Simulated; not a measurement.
According to DFT-PBEsol with PAW potentials, Al in the fcc (Cu type) structure (Fm-3m) relaxes to a = 4.014 Å. Al has 12 nearest neighbours from 2.84 Å (cuboctahedral).

Electronic character: metallic (no gap).

Measured, for comparison: a (Å) 4.018 [static lattice; 0 K; as given in Daniel Mejia-Rodriguez, S. B. Trickey, Physical review. B. (2018), arXiv:1807.09216] against 4.014. The calculation is for a static lattice.

The cell was relaxed with PBEsol under the symmetry of its start.

Potentials: the earlier of the program's two PAW sets. The files were generated under PBE; for other functionals the program regenerates the frozen cores, and for LDA and PBEsol the local potential too.
